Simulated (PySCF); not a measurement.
**CH3ClO2S: NMR shifts at several levels of theory**

Aim: compute the NMR shifts of CH3ClO2S (`CS(=O)(=O)Cl`) at several levels, and see how far they spread and what each costs.

Programs: PySCF 2.14.0, with density-fitted response routines of our own. Each step states its level of theory. These are calculated values for one molecule in the gas phase, unless marked as measured. Atoms count from 0, in the outputs and in this text.

**Experimental background.**

Pretsch, Buehlmann, Badertscher, Structure Determination of Organic Compounds, 4th ed. (2009) reports, for a solution: 13C shift of C0 against TMS 52.6 ppm.

The results are compared with them further down.

## (1) The starting structure

8 atoms, charge 0, multiplicity 1; geometry from: GFN2-xTB. The atoms were then displaced at random by about 0.01 Å, so the start is not that level's minimum.

Bonds of the start (Å): C0–S1 1.77, S1–O2 1.42, S1–O3 1.43, S1–Cl4 2.04, C0–H5 1.10, C0–H6 1.10, C0–H7 1.06.

## (2) Geometry optimisation at PBE0-D3(BJ)/def2-SVP

What the job is given:

```
{"job": {"xc": "PBE0", "basis": "def2-SVP", "d3": "d3bj", "grid": 1, "shake": 0.01, "kind": "geom"}, "charge": 0, "multiplicity": 1}
C     -0.927230     0.023870    -0.090760
S      0.811400    -0.266900     0.044210
O      1.326260    -0.699280    -1.211510
O      1.128000    -1.014530     1.219140
Cl     1.502300     1.630370     0.357750
H     -1.285330     0.486410     0.836030
H     -1.088860     0.720620    -0.927680
H     -1.411410    -0.899690    -0.279650
```

The run is started by

```bash
$ OMP_NUM_THREADS=1 python probes_run.py task.json out
```

This one command runs all jobs of the session in turn.

The program printed:

```text
step   0  E = -1047.77800936  max force = 0.035392
step   1  E = -1047.78180410  max force = 0.008219
step   2  E = -1047.78204768  max force = 0.003528
step   3  E = -1047.78210069  max force = 0.001634
step   4  E = -1047.78211969  max force = 0.000762
step   5  E = -1047.78212528  max force = 0.000299
optimisation converged
```

Wall time 16 s (1 thread of AMD EPYC 7R32, shared host); peak memory 0.39 GiB.

The steps of the relaxation:

| step | energy from step 0 (eV) | largest force component (eV/Å) |
| --- | --- | --- |
| 0 | 0.0000 | 1.8199 |
| 1 | -0.1033 | 0.4226 |
| 2 | -0.1099 | 0.1814 |
| 3 | -0.1113 | 0.0840 |
| 4 | -0.1118 | 0.0392 |
| 5 | -0.1120 | 0.0154 |

Distances of close pairs at the start and the end, largest changes first:

| bond | before (Å) | after (Å) | change (Å) |
| --- | --- | --- | --- |
| S1–Cl4 | 2.043 | 2.100 | +0.056 |
| C0–H7 | 1.060 | 1.099 | +0.040 |
| S1–O2 | 1.424 | 1.445 | +0.020 |
| S1–O3 | 1.428 | 1.445 | +0.017 |
| C0–S1 | 1.768 | 1.775 | +0.007 |
| C0–H6 | 1.101 | 1.096 | -0.005 |
| C0–H5 | 1.096 | 1.096 | -0.000 |

The next job starts from the end point, and lists it.

| at the end point | value |
| --- | --- |
| point group (found at 0.08 Å tolerance) | Cs |
| rotational constants (GHz, main isotopes) | 4.539, 2.671, 2.593 |
| dipole moment (D) | 3.82 |

## (3) Shielding tensors: HF/pcSseg-2

What the job is given:

```
{"job": {"kind": "nmr", "xc": "HF", "basis": "pcSseg-2", "pop": false}, "charge": 0, "multiplicity": 1}
C     -0.033846     2.480906     1.739613
S      1.705581     2.136695     1.813313
O      2.165778     1.718956     0.509270
O      1.992702     1.378627     3.009224
Cl     2.418587     4.086365     2.128274
H     -0.342777     2.899909     2.703958
H     -0.213257     3.173703     0.909625
H     -0.514207     1.509224     1.556430
```

Method: GIAO HF/pcSseg-2 NMR shielding, non-relativistic, gas phase.

The program printed:

```text
final grid: 73232 points
cycle   1  E = -1046.2131968553  dE =  1.424e+00  |g| = 1.017e+00  |ddm| = 2.216e+00
cycle   2  E = -1046.3011383783  dE = -8.794e-02  |g| = 8.506e-01  |ddm| = 1.075e+00
cycle   3  E = -1046.4292061747  dE = -1.281e-01  |g| = 6.910e-02  |ddm| = 4.891e-01
cycle   4  E = -1046.4308000258  dE = -1.594e-03  |g| = 2.276e-02  |ddm| = 7.949e-02
cycle   5  E = -1046.4309852026  dE = -1.852e-04  |g| = 7.266e-03  |ddm| = 2.633e-02
cycle   6  E = -1046.4310096198  dE = -2.442e-05  |g| = 2.137e-03  |ddm| = 1.148e-02
cycle   7  E = -1046.4310138221  dE = -4.202e-06  |g| = 8.013e-04  |ddm| = 5.427e-03
cycle   8  E = -1046.4310143671  dE = -5.451e-07  |g| = 2.723e-04  |ddm| = 2.116e-03
cycle   9  E = -1046.4310144231  dE = -5.595e-08  |g| = 7.481e-05  |ddm| = 6.701e-04
cycle  10  E = -1046.4310144270  dE = -3.919e-09  |g| = 2.374e-05  |ddm| = 1.548e-04
cycle  11  E = -1046.4310144274  dE = -3.658e-10  |g| = 9.930e-06  |ddm| = 4.507e-05
converged SCF energy = -1046.4310144274

GIAO shielding tensors (ppm)
atom      isotropic    diamagn.    paramagn.     s11        s22        s33       span
  0 C      142.510     245.750    -103.240    119.894    120.897    186.740     66.846
  1 S      138.739    1040.866    -902.127    -20.171    104.637    331.750    351.921
  2 O       70.302     398.866    -328.564     -3.638     85.871    128.673    132.310
  3 O       69.910     392.919    -323.009     -3.896     86.033    127.592    131.488
  4 Cl     402.651    1140.755    -738.105     32.124    119.123   1056.705   1024.581
  5 H       28.711      26.483       2.228     25.819     27.398     32.916      7.097
  6 H       28.715      30.348      -1.634     25.789     27.458     32.897      7.108
  7 H       28.799      35.735      -6.936     25.992     26.602     33.802      7.810
```

Run time: 11 s. Hardware: 1 thread of AMD EPYC 7R32, shared host; peak memory 1.1 GiB.

Shifts follow as δ = σ(reference) − σ, with reference shieldings (ppm) from runs at the same level and on the same kind of geometry: 1H TMS 31.68, 13C TMS 191.5, 17O H2O 326.3, 33S CS2 522, 35Cl HCl 945. The references are single molecules in the gas phase, so shifts against H2O, NH3, PH3, H3PO4 or CFCl3 are not on the usual liquid scales and can be off by tens of ppm. Atoms listed in one row are averaged.

| atoms | environment | σ (ppm) | δ (ppm) | measured |
| --- | --- | --- | --- | --- |
| C0 | methyl carbon bonded to S | 142.5 | 49.0 | 52.6 |
| H5, H6, H7 | hydrogen on a methyl carbon bonded to S | 28.74 | 2.94 | – |
| S1 | sulfonyl sulfur | 139 | 383 | – |
| O2, O3 | S=O oxygen | 70.1 | 256.2 | – |
| Cl4 | chlorine bonded to S | 403 | 542 | – |

Sources of the measured values: solution, not stated per compound (mostly CDCl3 or CCl4); Pretsch, Buehlmann, Badertscher, Structure Determination of Organic Compounds, 4th ed. (2009), against TMS.

## (4) Nuclear shieldings: LDA/pcSseg-2

Settings changed since step 3:

```diff
@@ -1,2 +1,2 @@
-{"job": {"kind": "nmr", "xc": "HF", "basis": "pcSseg-2", "pop": false}, "charge": 0, "multiplicity": 1}
+{"job": {"kind": "nmr", "xc": "LDA", "basis": "pcSseg-2", "pop": false}, "charge": 0, "multiplicity": 1}
 C     -0.033846     2.480906     1.739613
```

Level: GIAO LDA/pcSseg-2 NMR shielding, non-relativistic, gas phase.

The program printed:

```text
coarse grid: 8368 points
cycle   1  E = -1044.3517475433  dE =  1.125e+00  |g| = 1.257e+00  |ddm| = 2.325e+00
cycle   2  E = -1042.2504464053  dE =  2.101e+00  |g| = 3.488e+00  |ddm| = 3.232e+00
cycle   3  E = -1044.5851577016  dE = -2.335e+00  |g| = 3.905e-01  |ddm| = 2.790e+00
cycle   4  E = -1044.6132409644  dE = -2.808e-02  |g| = 2.393e-01  |ddm| = 5.401e-01
cycle   5  E = -1044.6252376657  dE = -1.200e-02  |g| = 7.311e-02  |ddm| = 2.152e-01
cycle   6  E = -1044.6263292474  dE = -1.092e-03  |g| = 2.308e-02  |ddm| = 7.502e-02
cycle   7  E = -1044.6264681337  dE = -1.389e-04  |g| = 8.099e-03  |ddm| = 2.812e-02
cycle   8  E = -1044.6264833620  dE = -1.523e-05  |g| = 1.083e-03  |ddm| = 6.726e-03
cycle   9  E = -1044.6264835362  dE = -1.742e-07  |g| = 4.512e-04  |ddm| = 9.440e-04
final grid: 73232 points
cycle  10  E = -1044.6148674188  dE = -3.751e-05  |g| = 3.435e-03  |ddm| = 1.858e-02
cycle  11  E = -1044.6148621716  dE =  5.247e-06  |g| = 5.672e-03  |ddm| = 5.828e-03
cycle  12  E = -1044.6148693708  dE = -7.199e-06  |g| = 1.544e-03  |ddm| = 4.995e-03
cycle  13  E = -1044.6148697728  dE = -4.019e-07  |g| = 6.763e-04  |ddm| = 1.414e-03
cycle  14  E = -1044.6148698578  dE = -8.508e-08  |g| = 1.776e-04  |ddm| = 4.881e-04
cycle  15  E = -1044.6148698643  dE = -6.509e-09  |g| = 7.163e-05  |ddm| = 1.832e-04
cycle  16  E = -1044.6148698653  dE = -9.411e-10  |g| = 1.978e-05  |ddm| = 5.088e-05
converged SCF energy = -1044.6148698653

GIAO shielding tensors (ppm)
atom      isotropic    diamagn.    paramagn.     s11        s22        s33       span
  0 C      120.117     249.569    -129.452     88.631     91.733    179.985     91.354
  1 S      105.399    1044.403    -939.004    -87.748     50.623    353.321    441.070
  2 O      -32.088     399.848    -431.936   -110.113    -26.416     40.265    150.378
  3 O      -32.602     394.556    -427.158   -110.492    -26.218     38.903    149.396
  4 Cl     180.079    1141.357    -961.278   -259.295   -180.998    980.530   1239.825
  5 H       27.426      27.333       0.093     25.127     26.366     30.784      5.658
  6 H       27.427      29.955      -2.528     25.095     26.414     30.772      5.677
  7 H       27.685      33.751      -6.066     25.571     25.827     31.656      6.085
```

Run time: 26 s. Hardware: 1 thread of AMD EPYC 7R32, shared host; peak memory 1 GiB.

This run: δ C0 60.2, S1 378, O2 366.7, Cl4 762, H5 3.26 ppm (means over like atoms).

## (5) NMR shieldings: PBE/pcSseg-2

Settings changed since step 4:

```diff
@@ -1,2 +1,2 @@
-{"job": {"kind": "nmr", "xc": "LDA", "basis": "pcSseg-2", "pop": false}, "charge": 0, "multiplicity": 1}
+{"job": {"kind": "nmr", "xc": "PBE", "basis": "pcSseg-2", "pop": false}, "charge": 0, "multiplicity": 1}
 C     -0.033846     2.480906     1.739613
```

Level: GIAO PBE/pcSseg-2 NMR shielding, non-relativistic, gas phase.

The program printed:

```text
coarse grid: 8368 points
cycle   1  E = -1048.0290361369  dE =  1.139e+00  |g| = 1.258e+00  |ddm| = 2.292e+00
cycle   2  E = -1045.9463750938  dE =  2.083e+00  |g| = 3.466e+00  |ddm| = 3.185e+00
cycle   3  E = -1048.2693141853  dE = -2.323e+00  |g| = 3.776e-01  |ddm| = 2.748e+00
cycle   4  E = -1048.2959086594  dE = -2.659e-02  |g| = 2.320e-01  |ddm| = 5.386e-01
cycle   5  E = -1048.3075856674  dE = -1.168e-02  |g| = 7.028e-02  |ddm| = 2.138e-01
cycle   6  E = -1048.3086247182  dE = -1.039e-03  |g| = 2.089e-02  |ddm| = 7.240e-02
cycle   7  E = -1048.3087401277  dE = -1.154e-04  |g| = 7.243e-03  |ddm| = 2.560e-02
cycle   8  E = -1048.3087524902  dE = -1.236e-05  |g| = 1.025e-03  |ddm| = 6.192e-03
cycle   9  E = -1048.3087525511  dE = -6.090e-08  |g| = 8.438e-04  |ddm| = 1.068e-03
final grid: 73232 points
cycle  10  E = -1048.3129597973  dE = -5.926e-05  |g| = 1.392e-02  |ddm| = 2.740e-02
cycle  11  E = -1048.3128034705  dE =  1.563e-04  |g| = 3.035e-02  |ddm| = 2.688e-02
cycle  12  E = -1048.3129889024  dE = -1.854e-04  |g| = 6.377e-03  |ddm| = 2.189e-02
cycle  13  E = -1048.3129963276  dE = -7.425e-06  |g| = 1.359e-03  |ddm| = 4.357e-03
cycle  14  E = -1048.3129965533  dE = -2.256e-07  |g| = 1.016e-03  |ddm| = 1.362e-03
cycle  15  E = -1048.3129967465  dE = -1.932e-07  |g| = 1.051e-04  |ddm| = 6.305e-04
cycle  16  E = -1048.3129967486  dE = -2.053e-09  |g| = 3.078e-05  |ddm| = 9.671e-05
cycle  17  E = -1048.3129967487  dE = -1.733e-10  |g| = 1.280e-05  |ddm| = 3.216e-05
converged SCF energy = -1048.3129967487

GIAO shielding tensors (ppm)
atom      isotropic    diamagn.    paramagn.     s11        s22        s33       span
  0 C      122.503     248.763    -126.260     93.825     96.326    177.359     83.533
  1 S      132.899    1044.680    -911.781    -55.650     79.692    374.654    430.304
  2 O      -19.021     400.814    -419.835    -97.049    -13.187     53.172    150.222
  3 O      -19.524     395.201    -414.725    -97.410    -13.003     51.840    149.250
  4 Cl     236.856    1141.230    -904.374   -181.142   -103.414    995.124   1176.267
  5 H       27.909      27.224       0.685     25.592     26.873     31.262      5.669
  6 H       27.910      30.376      -2.466     25.561     26.920     31.249      5.688
  7 H       28.155      35.028      -6.873     26.032     26.347     32.086      6.053
```

It took 31 s on 1 thread of AMD EPYC 7R32, shared host; peak memory 1.1 GiB.

In short: δ C0 56.9, S1 364, O2 347.2, Cl4 697, H5 3.19 ppm (means over like atoms).

## (6) Shielding tensors: BLYP/pcSseg-2

Settings changed since step 5:

```diff
@@ -1,2 +1,2 @@
-{"job": {"kind": "nmr", "xc": "PBE", "basis": "pcSseg-2", "pop": false}, "charge": 0, "multiplicity": 1}
+{"job": {"kind": "nmr", "xc": "BLYP", "basis": "pcSseg-2", "pop": false}, "charge": 0, "multiplicity": 1}
 C     -0.033846     2.480906     1.739613
```

Method: GIAO BLYP/pcSseg-2 NMR shielding, non-relativistic, gas phase.

The program printed:

```text
coarse grid: 8368 points
cycle   1  E = -1048.5055606111  dE =  1.169e+00  |g| = 1.355e+00  |ddm| = 2.276e+00
cycle   2  E = -1046.0567946656  dE =  2.449e+00  |g| = 3.738e+00  |ddm| = 3.494e+00
cycle   3  E = -1048.7777907696  dE = -2.721e+00  |g| = 4.168e-01  |ddm| = 3.044e+00
cycle   4  E = -1048.8080855107  dE = -3.029e-02  |g| = 2.737e-01  |ddm| = 6.105e-01
cycle   5  E = -1048.8243560634  dE = -1.627e-02  |g| = 7.849e-02  |ddm| = 2.467e-01
cycle   6  E = -1048.8256147728  dE = -1.259e-03  |g| = 2.479e-02  |ddm| = 8.231e-02
cycle   7  E = -1048.8257792825  dE = -1.645e-04  |g| = 8.286e-03  |ddm| = 3.034e-02
cycle   8  E = -1048.8257952975  dE = -1.601e-05  |g| = 1.281e-03  |ddm| = 7.119e-03
cycle   9  E = -1048.8257954709  dE = -1.734e-07  |g| = 8.752e-04  |ddm| = 1.257e-03
final grid: 73232 points
cycle  10  E = -1048.8276489223  dE = -4.797e-05  |g| = 7.358e-03  |ddm| = 2.280e-02
cycle  11  E = -1048.8276046281  dE =  4.429e-05  |g| = 1.606e-02  |ddm| = 1.491e-02
cycle  12  E = -1048.8276580404  dE = -5.341e-05  |g| = 3.926e-03  |ddm| = 1.139e-02
cycle  13  E = -1048.8276608813  dE = -2.841e-06  |g| = 8.009e-04  |ddm| = 2.689e-03
cycle  14  E = -1048.8276609862  dE = -1.048e-07  |g| = 4.403e-04  |ddm| = 8.520e-04
cycle  15  E = -1048.8276610209  dE = -3.469e-08  |g| = 9.788e-05  |ddm| = 3.002e-04
cycle  16  E = -1048.8276610222  dE = -1.334e-09  |g| = 5.295e-05  |ddm| = 1.171e-04
cycle  17  E = -1048.8276610229  dE = -6.748e-10  |g| = 1.052e-05  |ddm| = 4.964e-05
converged SCF energy = -1048.8276610229

GIAO shielding tensors (ppm)
atom      isotropic    diamagn.    paramagn.     s11        s22        s33       span
  0 C      117.379     247.278    -129.899     88.527     90.622    172.989     84.462
  1 S      108.581    1044.421    -935.840    -82.513     55.855    352.401    434.915
  2 O      -23.049     401.410    -424.459   -104.413    -17.137     52.402    156.816
  3 O      -23.559     395.470    -419.028   -104.770    -16.968     51.063    155.833
  4 Cl     206.419    1141.704    -935.285   -232.382   -145.852    997.490   1229.873
  5 H       28.086      27.665       0.421     25.886     27.067     31.305      5.419
  6 H       28.087      30.523      -2.436     25.854     27.114     31.294      5.439
  7 H       28.333      34.789      -6.455     26.337     26.577     32.087      5.750
```

It took 31 s on 1 thread of AMD EPYC 7R32, shared host; peak memory 1.1 GiB.

Key values: δ C0 57.6, S1 379, O2 348.5, Cl4 714, H5 3.21 ppm (means over like atoms).

## (7) NMR shieldings: BP86/pcSseg-2

Settings changed since step 6:

```diff
@@ -1,2 +1,2 @@
-{"job": {"kind": "nmr", "xc": "BLYP", "basis": "pcSseg-2", "pop": false}, "charge": 0, "multiplicity": 1}
+{"job": {"kind": "nmr", "xc": "BP86", "basis": "pcSseg-2", "pop": false}, "charge": 0, "multiplicity": 1}
 C     -0.033846     2.480906     1.739613
```

With the program's defaults for keys left out, this is: GIAO BP86/pcSseg-2 NMR shielding, non-relativistic, gas phase.

The program printed:

```text
coarse grid: 8368 points
cycle   1  E = -1048.6720364193  dE =  1.144e+00  |g| = 1.268e+00  |ddm| = 2.286e+00
cycle   2  E = -1046.5526591223  dE =  2.119e+00  |g| = 3.492e+00  |ddm| = 3.178e+00
cycle   3  E = -1048.9170823043  dE = -2.364e+00  |g| = 3.762e-01  |ddm| = 2.736e+00
cycle   4  E = -1048.9427834356  dE = -2.570e-02  |g| = 2.360e-01  |ddm| = 5.353e-01
cycle   5  E = -1048.9547906388  dE = -1.201e-02  |g| = 7.178e-02  |ddm| = 2.185e-01
cycle   6  E = -1048.9558669689  dE = -1.076e-03  |g| = 2.175e-02  |ddm| = 7.375e-02
cycle   7  E = -1048.9559939304  dE = -1.270e-04  |g| = 7.268e-03  |ddm| = 2.592e-02
cycle   8  E = -1048.9560056324  dE = -1.170e-05  |g| = 1.125e-03  |ddm| = 6.104e-03
cycle   9  E = -1048.9560056765  dE = -4.407e-08  |g| = 1.014e-03  |ddm| = 1.198e-03
final grid: 73232 points
cycle  10  E = -1048.9616629566  dE = -5.257e-05  |g| = 9.427e-03  |ddm| = 2.225e-02
cycle  11  E = -1048.9615880492  dE =  7.491e-05  |g| = 2.094e-02  |ddm| = 1.805e-02
cycle  12  E = -1048.9616729845  dE = -8.494e-05  |g| = 4.717e-03  |ddm| = 1.540e-02
cycle  13  E = -1048.9616766689  dE = -3.684e-06  |g| = 1.575e-03  |ddm| = 3.249e-03
cycle  14  E = -1048.9616771351  dE = -4.662e-07  |g| = 7.550e-04  |ddm| = 1.406e-03
cycle  15  E = -1048.9616772579  dE = -1.227e-07  |g| = 8.115e-05  |ddm| = 4.721e-04
cycle  16  E = -1048.9616772590  dE = -1.153e-09  |g| = 3.607e-05  |ddm| = 8.625e-05
cycle  17  E = -1048.9616772593  dE = -2.456e-10  |g| = 1.453e-05  |ddm| = 3.722e-05
converged SCF energy = -1048.9616772593

GIAO shielding tensors (ppm)
atom      isotropic    diamagn.    paramagn.     s11        s22        s33       span
  0 C      121.968     248.835    -126.866     93.283     95.780    176.842     83.558
  1 S      126.862    1044.840    -917.977    -62.082     73.766    368.903    430.985
  2 O      -19.586     400.242    -419.828    -98.364    -13.501     53.107    151.471
  3 O      -20.092     394.733    -414.825    -98.730    -13.352     51.806    150.536
  4 Cl     228.272    1141.471    -913.200   -194.650   -115.893    995.358   1190.008
  5 H       27.955      27.197       0.759     25.664     26.922     31.280      5.617
  6 H       27.957      30.325      -2.368     25.633     26.969     31.268      5.635
  7 H       28.196      34.889      -6.693     26.079     26.405     32.102      6.023
```

Wall time 31 s (1 thread of AMD EPYC 7R32, shared host); peak memory 1.1 GiB.

In short: δ C0 57.2, S1 368, O2 345.9, Cl4 702, H5 3.20 ppm (means over like atoms).

## (8) NMR shieldings: OPBE/pcSseg-2

Settings changed since step 7:

```diff
@@ -1,2 +1,2 @@
-{"job": {"kind": "nmr", "xc": "BP86", "basis": "pcSseg-2", "pop": false}, "charge": 0, "multiplicity": 1}
+{"job": {"kind": "nmr", "xc": "OPBE", "basis": "pcSseg-2", "pop": false}, "charge": 0, "multiplicity": 1}
 C     -0.033846     2.480906     1.739613
```

With the program's defaults for keys left out, this is: GIAO OPBE/pcSseg-2 NMR shielding, non-relativistic, gas phase.

The program printed:

```text
coarse grid: 8368 points
cycle   1  E = -1048.4833071738  dE =  1.094e+00  |g| = 1.143e+00  |ddm| = 2.319e+00
cycle   2  E = -1046.8588303168  dE =  1.624e+00  |g| = 3.067e+00  |ddm| = 2.768e+00
cycle   3  E = -1048.6940334519  dE = -1.835e+00  |g| = 3.262e-01  |ddm| = 2.358e+00
cycle   4  E = -1048.7160270664  dE = -2.199e-02  |g| = 1.776e-01  |ddm| = 4.624e-01
cycle   5  E = -1048.7228997858  dE = -6.873e-03  |g| = 6.120e-02  |ddm| = 1.781e-01
cycle   6  E = -1048.7237408847  dE = -8.411e-04  |g| = 1.565e-02  |ddm| = 6.359e-02
cycle   7  E = -1048.7238062072  dE = -6.532e-05  |g| = 5.567e-03  |ddm| = 1.923e-02
cycle   8  E = -1048.7238133207  dE = -7.114e-06  |g| = 1.517e-03  |ddm| = 4.985e-03
final grid: 73232 points
cycle   9  E = -1048.7322558510  dE = -1.621e-04  |g| = 3.323e-02  |ddm| = 6.126e-02
cycle  10  E = -1048.7313655051  dE =  8.903e-04  |g| = 6.859e-02  |ddm| = 7.649e-02
cycle  11  E = -1048.7324234227  dE = -1.058e-03  |g| = 1.346e-02  |ddm| = 6.141e-02
cycle  12  E = -1048.7324543870  dE = -3.096e-05  |g| = 3.872e-03  |ddm| = 8.672e-03
cycle  13  E = -1048.7324579484  dE = -3.561e-06  |g| = 1.464e-03  |ddm| = 4.054e-03
cycle  14  E = -1048.7324583370  dE = -3.885e-07  |g| = 4.958e-04  |ddm| = 1.069e-03
cycle  15  E = -1048.7324583836  dE = -4.665e-08  |g| = 1.071e-04  |ddm| = 3.690e-04
cycle  16  E = -1048.7324583860  dE = -2.410e-09  |g| = 3.846e-05  |ddm| = 1.043e-04
cycle  17  E = -1048.7324583864  dE = -3.870e-10  |g| = 6.986e-06  |ddm| = 3.963e-05
converged SCF energy = -1048.7324583864

GIAO shielding tensors (ppm)
atom      isotropic    diamagn.    paramagn.     s11        s22        s33       span
  0 C      131.060     250.233    -119.173    104.674    107.356    181.150     76.476
  1 S      175.505    1046.200    -870.695     -5.889    124.144    408.259    414.148
  2 O       -0.147     401.759    -401.906    -73.215      4.589     68.184    141.399
  3 O       -0.616     396.182    -396.798    -73.541      4.751     66.941    140.483
  4 Cl     300.291    1140.881    -840.590    -85.884    -18.658   1005.414   1091.298
  5 H       27.971      26.351       1.620     25.481     26.922     31.511      6.030
  6 H       27.972      30.433      -2.461     25.450     26.971     31.496      6.045
  7 H       28.198      36.562      -8.364     25.872     26.346     32.378      6.506
```

Run time: 31 s. Hardware: 1 thread of AMD EPYC 7R32, shared host; peak memory 1.1 GiB.

Key values: δ C0 53.4, S1 342, O2 329.6, Cl4 644, H5 3.15 ppm (means over like atoms).

[end of part 1 of 2]
